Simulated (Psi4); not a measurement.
**CHFO (formyl fluoride): a chain of runs**

Aim: a geometry optimisation (PBEh-3c/def2-mSVP), then the harmonic vibrations of CHFO (formyl fluoride). 

The calculation is run with Psi4 1.11.

**The experiment to reproduce.**

From NIST CCCBDB, for the gas: dipole moment 2.02 D.

The results are compared with them further down.

## 1. The system as given

CHFO has 4 atoms, charge 0, and is taken as a singlet. As SMILES, `O=CF`. Geometry: relaxed at GFN2-xTB. The run starts from this shape.

Bond lengths: O1–C2 1.171 Å, C2–F3 1.341 Å, C2–H4 1.098 Å. Angles: O1–C2–F3 122.3°, O1–C2–H4 129.0°, F3–C2–H4 108.7°.

## 2. A structure relaxation at PBEh-3c/def2-mSVP (density fitting) (run 1)

Input file chfo.in:

```
memory 1600 mb

molecule {
  0 1
  O
  C 1 1.171273
  F 2 1.341338 1 122.33437
  H 2 1.098148 1 128.95706 3 179.98007
}

set {
  reference    rks
  geom_maxiter 60
}

result = optimize("pbeh-3c")
```

Run with:

```console
$ psi4 -i chfo.in -o chfo.out -n 1
```

chfo.out:

```text
[...]
  Running in c1 symmetry.
[...]
  Nuclear repulsion =   67.642166404944703
[...]
  Multiplicity = 1
[...]
  Nalpha       = 12
  Nbeta        = 12
[...]
    Number of basis functions: 47
[...]
   @DF-RKS iter   1:  -213.24454725980766   -3.61061e-01   1.05563e-02 ADIIS/DIIS
[...]
   @DF-RKS iter   8:  -213.33471180233920    2.84217e-14   2.21852e-09 DIIS
[...]
    Orbital Energies [Eh]
    ---------------------
    Doubly Occupied:
       1A    -25.137596     2A    -19.533974     3A    -10.627399
       4A     -1.390065     5A     -1.206417     6A     -0.745738
       7A     -0.646225     8A     -0.581630     9A     -0.575603
      10A     -0.489014    11A     -0.451436    12A     -0.389079
[...]
  @DF-RKS Final Energy:  -213.33471180233920
   => Energetics <=
    Nuclear Repulsion Energy =             67.7231403774186020
    One-Electron Energy =                -428.4221614551106541
    Two-Electron Energy =                 161.7821378633109646
    DFT Exchange-Correlation Energy =     -14.4284788983547774
    Empirical Dispersion Energy =           0.0106503103966841
    VV10 Nonlocal Energy =                  0.0000000000000000
    Total Energy =                       -213.3347118023391999
[...]
 Multipole Moments:
 ------------------------------------------------------------------------------------
     Multipole            Electronic (a.u.)      Nuclear  (a.u.)        Total (a.u.)
 ------------------------------------------------------------------------------------
 L = 1.  Multiply by 2.5417464519 to convert [e a0] to [Debye]
 Dipole X            :         -0.0000456            0.0000564            0.0000107
 Dipole Y            :         -1.3748996            1.8671757            0.4922761
 Dipole Z            :          0.7411869           -0.0638901            0.6772969
 Magnitude           :                                                    0.8372973
[...]
  -Total Gradient:
     Atom            X                  Y                   Z
    ------   -----------------  -----------------  -----------------
       1        0.000003091499     0.000038468189    -0.000000034114
       2       -0.000008317069     0.000061118546    -0.000025633669
       3        0.000002249343    -0.000000699841    -0.000027953749
       4        0.000002944223    -0.000016451514    -0.000032649097
[...]
    Final optimized geometry and variables:
    Molecular point group: c1
    Full point group: C1
    Geometry (in Angstrom), charge = 0, multiplicity = 1:
    O
    C             1    1.174197
    F             2    1.333197      1  122.999203
    H             2    1.094925      1  127.637041      3  179.996027
    Psi4 run time: 0:00:11.45
[...]
```

Standard output:

```text
Optimizer: Optimization complete!
```

Wall time 12 s (1 thread of Intel Xeon 6975P-C (Granite Rapids), shared host); peak memory 0.34 GiB.

Steps, from the record of the run:

| step | energy from the first frame kept (eV) | largest force (eV/Å) |
| --- | --- | --- |
| 0 | 0.0000 | 0.5564 |
| 1 | -0.0025 | 0.2255 |
| 2 | 0.1002 | 2.0168 |
| 3 | 0.0149 | 0.8496 |
| 4 | -0.0030 | 0.0228 |
| 5 | -0.0031 | 0.0034 |

After the run. Bond lengths: O1–C2 1.174 Å, C2–F3 1.333 Å, C2–H4 1.095 Å. Angles: O1–C2–F3 123.0°, O1–C2–H4 127.6°, F3–C2–H4 109.4°.

## 3. Vibrational wavenumbers at PBEh-3c/def2-mSVP (density fitting) (run 2)

Input file calc.in:

```
memory 1.6 GB

molecule molecule1 {
  O     -1.68667127     0.35995125     1.57788730
  C     -0.09545196     0.12754140     0.04897603
  F      1.11155202    -2.04654127    -0.35571071
  H      0.63760682     1.56964809    -1.24104929
  units bohr
}

set t 600.0
set rotational_symmetry_number 1

freq('pbeh-3c')
```

Run with:

```console
$ psi4 calc.in calc.out -n 1
```

calc.out:

```text
[...]
  Running in c1 symmetry.
[...]
  Nuclear repulsion =   67.723138116716839
[...]
  Multiplicity = 1
[...]
  Nalpha       = 12
  Nbeta        = 12
[...]
    Number of basis functions: 47
[...]
   @DF-RKS iter   1:  -213.24410639802400   -3.52455e-01   1.05726e-02 ADIIS/DIIS
[...]
   @DF-RKS iter  11:  -213.33471006985513   -2.55795e-13   1.26648e-09 DIIS
[...]
    Orbital Energies [Eh]
    ---------------------
    Doubly Occupied:
       1A    -25.137602     2A    -19.534028     3A    -10.627548
       4A     -1.390083     5A     -1.206443     6A     -0.745534
       7A     -0.646052     8A     -0.581644     9A     -0.575626
      10A     -0.488943    11A     -0.451456    12A     -0.389091
[...]
  @DF-RKS Final Energy:  -213.33471006985513
   => Energetics <=
    Nuclear Repulsion Energy =             67.7170546487253660
    One-Electron Energy =                -428.4104604757803259
    Two-Electron Energy =                 161.7761836113737957
    DFT Exchange-Correlation Energy =     -14.4281275602290560
    Empirical Dispersion Energy =           0.0106397060550877
    VV10 Nonlocal Energy =                  0.0000000000000000
    Total Energy =                       -213.3347100698551344
[...]
 Multipole Moments:
 ------------------------------------------------------------------------------------
     Multipole            Electronic (a.u.)      Nuclear  (a.u.)        Total (a.u.)
 ------------------------------------------------------------------------------------
 L = 1.  Multiply by 2.5417464519 to convert [e a0] to [Debye]
 Dipole X            :          0.6764681           -0.2429442            0.4335239
 Dipole Y            :         -1.3991907            1.8008774            0.4016867
 Dipole Z            :         -0.1564009           -0.4364098           -0.5928107
 Magnitude           :                                                    0.8370900
[...]
  -Total Gradient:
     Atom            X                  Y                   Z
    ------   -----------------  -----------------  -----------------
       1       -0.000124407781    -0.000060464220     0.000018211357
       2       -0.000253038848    -0.000494227886     0.000798645500
       3       -0.000065765821     0.000022842053    -0.000037095901
       4        0.000373441116     0.000620448331    -0.000741008288
[...]
  ==> Harmonic Vibrational Analysis <==
[...]
  Freq [cm^-1]                 686.9694           1097.0220           1165.2806
[...]
  IR activ [km/mol]            21.7094              0.6113             233.4477
[...]
  Freq [cm^-1]                1430.7563           2005.1666           3166.9778
[...]
  IR activ [km/mol]             5.8107             285.9609            36.2047
[...]
  Total E_0, Enthalpy at 0 [K]                                                         -213.31295035 [Eh]
[...]
  Total H, Enthalpy at  600.00 [K]                                                     -213.30356921 [Eh]
[...]
  Total G, Gibbs energy at  600.00 [K]                                                 -213.36723831 [Eh]
[...]
```

It took 43 s on 1 thread of Intel Xeon 6975P-C (Granite Rapids), shared host; peak memory 0.33 GiB.

## 4. Results

| quantity | value |
| --- | --- |
| run 1, PBEh-3c/def2-mSVP: total energy at the end | -213.33471 Eh |
| run 1, PBEh-3c/def2-mSVP: dipole moment | 2.13 D |
| run 1, PBEh-3c/def2-mSVP: HOMO energy | -10.59 eV |
| run 1, PBEh-3c/def2-mSVP: LUMO energy | 0.26 eV |
| run 1, PBEh-3c/def2-mSVP: HOMO–LUMO gap | 10.85 eV |
| run 2, PBEh-3c/def2-mSVP: lowest harmonic wavenumber | 687 cm⁻¹ |
| run 2, PBEh-3c/def2-mSVP: highest harmonic wavenumber | 3167 cm⁻¹ |
| run 2, PBEh-3c/def2-mSVP: zero-point energy | 57.1 kJ/mol |
| run 2, PBEh-3c/def2-mSVP: ideal-gas entropy at 600 K (symmetry number 1 as used) | 66.6 cal/(mol K) |

The optimisation (run 1, PBEh-3c/def2-mSVP) took 6 steps and changed the energy by -0.003 eV. All 6 modes (run 2, PBEh-3c/def2-mSVP) are real, so the shape is a minimum at this level. The measured dipole moment is 2.02 D (NIST CCCBDB); the computed value is 0.11 D (5 %) too high.
